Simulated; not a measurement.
# H₂ClO (doublet): wB97M-V, B2PLYP, RPA-PBE over a scan of the distance Cl1–H2 along a hydrogen transfer, cc-pVDZ

How well do these functionals follow the top wave-function level for H₂ClO (doublet) over a scan of the distance Cl1–H2 along a hydrogen transfer?

Program: an electronic-structure code, Gaussian basis. Level of theory: cc-pVDZ, all electrons in the functionals, frozen cores in the correlation of double hybrids and RPA. These are calculated values, not measurements.

The runs, in order: wB97M-V, B2PLYP, RPA-PBE, at 1.189 Å; 1.279 Å; 1.365 Å; 1.452 Å; 1.538 Å; 1.625 Å; 1.711 Å; 1.798 Å; 1.884 Å.

19 further runs of the same task are left out: 9 for a known fault of the program, 1 for a mislabelled method, 7 that didn't finish, 2 set aside as unsound or not needed.

### Step 1. The system

The geometry derives from fragments relaxed apart (PBE0/def2-TZVP) and kept rigid, so it is no stationary point. A hydrogen atom is moved between rigid fragments.

4 atoms, charge 0, spin multiplicity 2.

Atoms are counted from 1 here; the program's logs count them from 0.

Bond lengths: Cl1–H2 1.279 Å, O3–H4 0.973 Å.

No dispersion term is added; wB97M-V holds VV10 nonlocal correlation.

The geometry shown and the zero of energy belong to the point 1.279 Å. The yardstick, UCCSDT(Q), and other wave-function levels (R restricted, U unrestricted, valence and pair active spaces) come from earlier runs.

### Step 2. wB97M-V, 1.189 Å

in.yaml

```yaml
crystal:
  periodic: [false, false, false]
  atoms:
    - {symbol: Cl, position_ang: [-1.797215, 0.234988, 0.000000]}
    - {symbol: H, position_ang: [-0.608215, 0.234988, 0.000000]}
    - {symbol: O, position_ang: [1.076785, 0.234988, 0.000000]}
    - {symbol: H, position_ang: [1.328644, -0.704963, 0.000000]}
basis:
  gaussian: {orbitals: cc-pVDZ}
magnetization: {spin_polarized: true, initial_magnetization: 1}
hamiltonian: {xc: {name: wB97M-V}}
output: {forces: true, orbitals: {seedname: orbitals}}
```

Launch:

```
dft run in.yaml --threads 1 --pin off --events-out ev --progress --plain --max-ram 2393MiB
```

Standard output (excerpt; [...] marks lines left out):

```text
Functional definition: wB97M-V
  name "wB97M-V"
  cite "Mardirossian & Head-Gordon, J. Chem. Phys. 144, 214110 (2016) doi:10.1063/1.4952647"
  cite "Becke, J. Chem. Phys. 107, 8554 (1997) doi:10.1063/1.475007"
  cite "Vydrov & Van Voorhis, J. Chem. Phys. 133, 244103 (2010) doi:10.1063/1.3521275"
  # Of w^i u^j: cxij and so on, Table III.
[...]
  gx(w, u) = 1 - cx + cx01*u + cx10*w
  gss(w, u) = css00 + css04*u^4 + css10*w + css20*w^2 + css43*w^4*u^3
  gos(w, u) = cos00 + cos10*w + (cos20 + cos21*u)*w^2 + (cos60 + cos61*u)*w^6
[...]
      + integral(e_c_pw_mod_opposite_spin*gos(b97_w_opposite, b97_u_opposite)) + vv10(b, c)
411 factors; integrals over basis functions are off by at most 1.5e-3 eV
106 factors; integrals over basis functions are off by at most 2.2e-5 eV
[...]
mean field -14598.36773274 eV, -536.4801190492 hartree, gradient 6.6e-6 eV, S^2 0.752268; 1 other end points of the search recorded, 0 dependent functions left out
[...]
reference -14598.36775552 eV, -536.4801198865 hartree; 14, 13 occupied and 28, 29 virtual orbitals, 411 factors
Total energy: -14598.36775552 eV, -536.4801198865 hartree
Atom 0 at    -1.797215     0.234988     0.000000 Å, force    -5.387750    -0.045697     0.000000 eV/Å
Atom 1 at    -0.608215     0.234988     0.000000 Å, force     4.556435     0.112049     0.000000 eV/Å
Atom 2 at     1.076785     0.234988     0.000000 Å, force     0.652856     0.371489     0.000000 eV/Å
Atom 3 at     1.328644    -0.704963     0.000000 Å, force     0.178459    -0.437840    -0.000000 eV/Å
Dipole moment:     0.573673    -0.343972    -0.000000 e Å
```

It took 9.5 s on 1 thread of Arm Neoverse V2, shared host.

From the report: ⟨S²⟩ of the determinant 0.752 (pure doublet: 0.75).

### Step 3. wB97M-V, 1.279 Å

in.yaml

```yaml
crystal:
  periodic: [false, false, false]
  atoms:
    - {symbol: Cl, position_ang: [-1.819665, 0.234988, 0.000000]}
    - {symbol: H, position_ang: [-0.540865, 0.234988, 0.000000]}
    - {symbol: O, position_ang: [1.054335, 0.234988, 0.000000]}
    - {symbol: H, position_ang: [1.306194, -0.704963, 0.000000]}
basis:
  gaussian: {orbitals: cc-pVDZ}
magnetization: {spin_polarized: true, initial_magnetization: 1}
hamiltonian: {xc: {name: wB97M-V}}
output: {orbitals: {seedname: orbitals}}
```

Launched as before.

Standard output (excerpt; [...] marks lines left out):

```text
Functional definition: wB97M-V
  name "wB97M-V"
  cite "Mardirossian & Head-Gordon, J. Chem. Phys. 144, 214110 (2016) doi:10.1063/1.4952647"
  cite "Becke, J. Chem. Phys. 107, 8554 (1997) doi:10.1063/1.475007"
  cite "Vydrov & Van Voorhis, J. Chem. Phys. 133, 244103 (2010) doi:10.1063/1.3521275"
  # Of w^i u^j: cxij and so on, Table III.
[...]
  gx(w, u) = 1 - cx + cx01*u + cx10*w
[...]
412 factors; integrals over basis functions are off by at most 1.5e-3 eV
106 factors; integrals over basis functions are off by at most 2.5e-5 eV
[...]
mean field -14598.59344715 eV, -536.4884139007 hartree, gradient 4.4e-6 eV, S^2 0.752358; 1 other end points of the search recorded, 0 dependent functions left out
reference -14598.59346992 eV, -536.4884147377 hartree; 14, 13 occupied and 28, 29 virtual orbitals, 412 factors
Total energy: -14598.59346992 eV, -536.4884147377 hartree
```

It took 9 s on 1 thread of Arm Neoverse V2, shared host.

From the report: ⟨S²⟩ of the determinant 0.752 (pure doublet: 0.75).

### Step 4. wB97M-V, 1.365 Å

in.yaml

```yaml
crystal:
  periodic: [false, false, false]
  atoms:
    - {symbol: Cl, position_ang: [-1.841215, 0.234988, 0.000000]}
    - {symbol: H, position_ang: [-0.476215, 0.234988, 0.000000]}
    - {symbol: O, position_ang: [1.032785, 0.234988, 0.000000]}
    - {symbol: H, position_ang: [1.284644, -0.704963, 0.000000]}
basis:
  gaussian: {orbitals: cc-pVDZ}
magnetization: {spin_polarized: true, initial_magnetization: 1}
hamiltonian: {xc: {name: wB97M-V}}
output: {orbitals: {seedname: orbitals}}
```

The command is unchanged.

Standard output (excerpt; [...] marks lines left out):

```text
Functional definition: wB97M-V
  name "wB97M-V"
  cite "Mardirossian & Head-Gordon, J. Chem. Phys. 144, 214110 (2016) doi:10.1063/1.4952647"
  cite "Becke, J. Chem. Phys. 107, 8554 (1997) doi:10.1063/1.475007"
  cite "Vydrov & Van Voorhis, J. Chem. Phys. 133, 244103 (2010) doi:10.1063/1.3521275"
  # Of w^i u^j: cxij and so on, Table III.
[...]
  gx(w, u) = 1 - cx + cx01*u + cx10*w
[...]
410 factors; integrals over basis functions are off by at most 1.5e-3 eV
106 factors; integrals over basis functions are off by at most 2.7e-5 eV
[...]
mean field -14598.56402551 eV, -536.4873326754 hartree, gradient 4.1e-6 eV, S^2 0.752463; 1 other end points of the search recorded, 0 dependent functions left out
reference -14598.56404828 eV, -536.4873335122 hartree; 14, 13 occupied and 28, 29 virtual orbitals, 410 factors
Total energy: -14598.56404828 eV, -536.4873335122 hartree
```

It took 9 s on 1 thread of Arm Neoverse V2, shared host.

From the report: ⟨S²⟩ of the determinant 0.752 (pure doublet: 0.75).

From 1.279 Å: +2.8 kJ/mol.

### Step 5. wB97M-V, 1.452 Å

in.yaml

```yaml
crystal:
  periodic: [false, false, false]
  atoms:
    - {symbol: Cl, position_ang: [-1.862965, 0.234988, 0.000000]}
    - {symbol: H, position_ang: [-0.410965, 0.234988, 0.000000]}
    - {symbol: O, position_ang: [1.011035, 0.234988, 0.000000]}
    - {symbol: H, position_ang: [1.262894, -0.704963, 0.000000]}
basis:
  gaussian: {orbitals: cc-pVDZ}
magnetization: {spin_polarized: true, initial_magnetization: 1}
hamiltonian: {xc: {name: wB97M-V}}
output: {orbitals: {seedname: orbitals}}
```

Same command.

Standard output (excerpt; [...] marks lines left out):

```text
Functional definition: wB97M-V
  name "wB97M-V"
  cite "Mardirossian & Head-Gordon, J. Chem. Phys. 144, 214110 (2016) doi:10.1063/1.4952647"
  cite "Becke, J. Chem. Phys. 107, 8554 (1997) doi:10.1063/1.475007"
  cite "Vydrov & Van Voorhis, J. Chem. Phys. 133, 244103 (2010) doi:10.1063/1.3521275"
  # Of w^i u^j: cxij and so on, Table III.
[...]
  gx(w, u) = 1 - cx + cx01*u + cx10*w
[...]
410 factors; integrals over basis functions are off by at most 1.5e-3 eV
106 factors; integrals over basis functions are off by at most 2.9e-5 eV
[...]
mean field -14598.40219275 eV, -536.4813854312 hartree, gradient 7.0e-6 eV, S^2 0.752593; 4 other end points of the search recorded, 0 dependent functions left out
reference -14598.40221552 eV, -536.4813862681 hartree; 14, 13 occupied and 28, 29 virtual orbitals, 410 factors
Total energy: -14598.40221552 eV, -536.4813862681 hartree
```

Run time: 22 s. Hardware: 1 thread of Arm Neoverse V2, shared host.

From the report: ⟨S²⟩ of the determinant 0.753 (pure doublet: 0.75).

From 1.279 Å: +18.5 kJ/mol.

### Step 6. wB97M-V, 1.538 Å

in.yaml

```yaml
crystal:
  periodic: [false, false, false]
  atoms:
    - {symbol: Cl, position_ang: [-1.884465, 0.234988, 0.000000]}
    - {symbol: H, position_ang: [-0.346465, 0.234988, 0.000000]}
    - {symbol: O, position_ang: [0.989535, 0.234988, 0.000000]}
    - {symbol: H, position_ang: [1.241394, -0.704963, 0.000000]}
basis:
  gaussian: {orbitals: cc-pVDZ}
magnetization: {spin_polarized: true, initial_magnetization: 1}
hamiltonian: {xc: {name: wB97M-V}}
output: {forces: true, orbitals: {seedname: orbitals}}
```

Same command.

Standard output:

```text
Functional definition: wB97M-V
  name "wB97M-V"
  cite "Mardirossian & Head-Gordon, J. Chem. Phys. 144, 214110 (2016) doi:10.1063/1.4952647"
  cite "Becke, J. Chem. Phys. 107, 8554 (1997) doi:10.1063/1.475007"
  cite "Vydrov & Van Voorhis, J. Chem. Phys. 133, 244103 (2010) doi:10.1063/1.3521275"
  # Of w^i u^j: cxij and so on, Table III.
  parameter omega = 0.3/bohr
  parameter cx = 0.15
  parameter cx01 = 1.007
  parameter cx10 = 0.259
  parameter css00 = 0.443
  parameter css04 = -1.437
  parameter css10 = -4.535
  parameter css20 = -3.390
  parameter css43 = 4.278
  parameter cos00 = 1.000
  parameter cos10 = 1.358
  parameter cos20 = 2.924
  parameter cos21 = -8.812
  parameter cos60 = -1.390
  parameter cos61 = 9.142
  parameter b = 6.0
  parameter c = 0.01
  gx(w, u) = 1 - cx + cx01*u + cx10*w
  gss(w, u) = css00 + css04*u^4 + css10*w + css20*w^2 + css43*w^4*u^3
  gos(w, u) = cos00 + cos10*w + (cos20 + cos21*u)*w^2 + (cos60 + cos61*u)*w^6
  exchange = spin_sum(e_x_unif_sr(omega)*gx(b97_w, b97_u_x)) + cx*exact_x_sr(omega) + exact_x_lr(omega)
  correlation = spin_sum(e_c_pw_mod_same_spin*gss(b97_w, b97_u_same))
      + integral(e_c_pw_mod_opposite_spin*gos(b97_w_opposite, b97_u_opposite)) + vv10(b, c)
410 factors; integrals over basis functions are off by at most 1.5e-3 eV
106 factors; integrals over basis functions are off by at most 3.0e-5 eV
mean field evaluation 1: about -14592.3348 eV, gradient 3.4e1 eV
mean field evaluation 2: about -14580.3406 eV, gradient 6.4e1 eV
mean field evaluation 4: about -14597.6535 eV, gradient 5.5e0 eV
mean field evaluation 8: about -14598.1347 eV, gradient 5.0e-1 eV
mean field evaluation 16: about -14598.1821 eV, gradient 8.9e-3 eV
mean field evaluation 32: about -14598.2695 eV, gradient 1.3e-1 eV
mean field evaluation 64: about -14592.3348 eV, gradient 3.4e1 eV
mean field evaluation 96: about -14598.2171 eV, gradient 3.6e0 eV
mean field -14598.28267854 eV, -536.4769933650 hartree, gradient 1.6e-9 eV, S^2 0.763046; 8 other end points of the search recorded, 0 dependent functions left out
the calculation of the forces begins
reference -14598.28270138 eV, -536.4769942043 hartree; 14, 13 occupied and 28, 29 virtual orbitals, 410 factors
WARN: the results are in doubt because the forces break the atoms' symmetry
Total energy: -14598.28270138 eV, -536.4769942043 hartree
Atom 0 at    -1.884465     0.234988     0.000000 Å, force     1.742380    -0.152800    -0.039527 eV/Å
Atom 1 at    -0.346465     0.234988     0.000000 Å, force    -0.388320     0.289022     0.085031 eV/Å
Atom 2 at     0.989535     0.234988     0.000000 Å, force    -1.376962     0.159743    -0.045504 eV/Å
Atom 3 at     1.241394    -0.704963     0.000000 Å, force     0.022902    -0.295965     0.000000 eV/Å
Dipole moment:     0.379242    -0.326938     0.005053 e Å
In doubt: the forces break the atoms' symmetry
```

Run time: 35 s. Hardware: 1 thread of Arm Neoverse V2, shared host.

From the report: ⟨S²⟩ of the determinant 0.763 (pure doublet: 0.75). The program marks this result as in doubt; its last lines say why.

From 1.279 Å: +30.0 kJ/mol.

### Step 7. wB97M-V, 1.625 Å

in.yaml

```yaml
crystal:
  periodic: [false, false, false]
  atoms:
    - {symbol: Cl, position_ang: [-1.906215, 0.234988, 0.000000]}
    - {symbol: H, position_ang: [-0.281215, 0.234988, 0.000000]}
    - {symbol: O, position_ang: [0.967785, 0.234988, 0.000000]}
    - {symbol: H, position_ang: [1.219644, -0.704963, 0.000000]}
basis:
  gaussian: {orbitals: cc-pVDZ}
magnetization: {spin_polarized: true, initial_magnetization: 1}
hamiltonian: {xc: {name: wB97M-V}}
output: {orbitals: {seedname: orbitals}}
```

The command is unchanged.

Standard output (excerpt; [...] marks lines left out):

```text
Functional definition: wB97M-V
  name "wB97M-V"
  cite "Mardirossian & Head-Gordon, J. Chem. Phys. 144, 214110 (2016) doi:10.1063/1.4952647"
  cite "Becke, J. Chem. Phys. 107, 8554 (1997) doi:10.1063/1.475007"
  cite "Vydrov & Van Voorhis, J. Chem. Phys. 133, 244103 (2010) doi:10.1063/1.3521275"
  # Of w^i u^j: cxij and so on, Table III.
[...]
  gx(w, u) = 1 - cx + cx01*u + cx10*w
[...]
413 factors; integrals over basis functions are off by at most 1.7e-3 eV
106 factors; integrals over basis functions are off by at most 3.2e-5 eV
[...]
mean field -14598.32271242 eV, -536.4784645829 hartree, gradient 9.2e-6 eV, S^2 0.765152; 6 other end points of the search recorded, 0 dependent functions left out
reference -14598.32273533 eV, -536.4784654249 hartree; 14, 13 occupied and 28, 29 virtual orbitals, 413 factors
Total energy: -14598.32273533 eV, -536.4784654249 hartree
```

It took 16 s on 1 thread of Arm Neoverse V2, shared host.

From the report: ⟨S²⟩ of the determinant 0.765 (pure doublet: 0.75).

From 1.279 Å: +26.1 kJ/mol.

### Step 8. wB97M-V, 1.711 Å

in.yaml

```yaml
crystal:
  periodic: [false, false, false]
  atoms:
    - {symbol: Cl, position_ang: [-1.927715, 0.234988, 0.000000]}
    - {symbol: H, position_ang: [-0.216715, 0.234988, 0.000000]}
    - {symbol: O, position_ang: [0.946285, 0.234988, 0.000000]}
    - {symbol: H, position_ang: [1.198144, -0.704963, 0.000000]}
basis:
  gaussian: {orbitals: cc-pVDZ}
magnetization: {spin_polarized: true, initial_magnetization: 1}
hamiltonian: {xc: {name: wB97M-V}}
output: {orbitals: {seedname: orbitals}}
```

The command is unchanged.

Standard output (excerpt; [...] marks lines left out):

```text
Functional definition: wB97M-V
  name "wB97M-V"
  cite "Mardirossian & Head-Gordon, J. Chem. Phys. 144, 214110 (2016) doi:10.1063/1.4952647"
  cite "Becke, J. Chem. Phys. 107, 8554 (1997) doi:10.1063/1.475007"
  cite "Vydrov & Van Voorhis, J. Chem. Phys. 133, 244103 (2010) doi:10.1063/1.3521275"
  # Of w^i u^j: cxij and so on, Table III.
[...]
  gx(w, u) = 1 - cx + cx01*u + cx10*w
[...]
414 factors; integrals over basis functions are off by at most 1.4e-3 eV
106 factors; integrals over basis functions are off by at most 3.3e-5 eV
[...]
mean field -14598.50709468 eV, -536.4852405059 hartree, gradient 5.8e-6 eV, S^2 0.761147; 5 other end points of the search recorded, 0 dependent functions left out
reference -14598.50711767 eV, -536.4852413507 hartree; 14, 13 occupied and 28, 29 virtual orbitals, 414 factors
Total energy: -14598.50711767 eV, -536.4852413507 hartree
```

Run time: 15 s. Hardware: 1 thread of Arm Neoverse V2, shared host.

From the report: ⟨S²⟩ of the determinant 0.761 (pure doublet: 0.75).

From 1.279 Å: +8.3 kJ/mol.

### Step 9. wB97M-V, 1.798 Å

in.yaml

```yaml
crystal:
  periodic: [false, false, false]
  atoms:
    - {symbol: Cl, position_ang: [-1.949465, 0.234988, 0.000000]}
    - {symbol: H, position_ang: [-0.151465, 0.234988, 0.000000]}
    - {symbol: O, position_ang: [0.924535, 0.234988, 0.000000]}
    - {symbol: H, position_ang: [1.176394, -0.704963, 0.000000]}
basis:
  gaussian: {orbitals: cc-pVDZ}
magnetization: {spin_polarized: true, initial_magnetization: 1}
hamiltonian: {xc: {name: wB97M-V}}
output: {orbitals: {seedname: orbitals}}
```

Launched as before.

Standard output (excerpt; [...] marks lines left out):

```text
Functional definition: wB97M-V
  name "wB97M-V"
  cite "Mardirossian & Head-Gordon, J. Chem. Phys. 144, 214110 (2016) doi:10.1063/1.4952647"
  cite "Becke, J. Chem. Phys. 107, 8554 (1997) doi:10.1063/1.475007"
  cite "Vydrov & Van Voorhis, J. Chem. Phys. 133, 244103 (2010) doi:10.1063/1.3521275"
  # Of w^i u^j: cxij and so on, Table III.
[...]
  gx(w, u) = 1 - cx + cx01*u + cx10*w
[...]
411 factors; integrals over basis functions are off by at most 1.8e-3 eV
106 factors; integrals over basis functions are off by at most 3.4e-5 eV
[...]
mean field -14598.76422898 eV, -536.4946900171 hartree, gradient 2.3e-6 eV, S^2 0.756002; 5 other end points of the search recorded, 0 dependent functions left out
reference -14598.76425202 eV, -536.4946908640 hartree; 14, 13 occupied and 28, 29 virtual orbitals, 411 factors
Total energy: -14598.76425202 eV, -536.4946908640 hartree
```

Run time: 17 s. Hardware: 1 thread of Arm Neoverse V2, shared host.

From the report: ⟨S²⟩ of the determinant 0.756 (pure doublet: 0.75).

From 1.279 Å: -16.5 kJ/mol.

(Continued in part 2 of 3.)
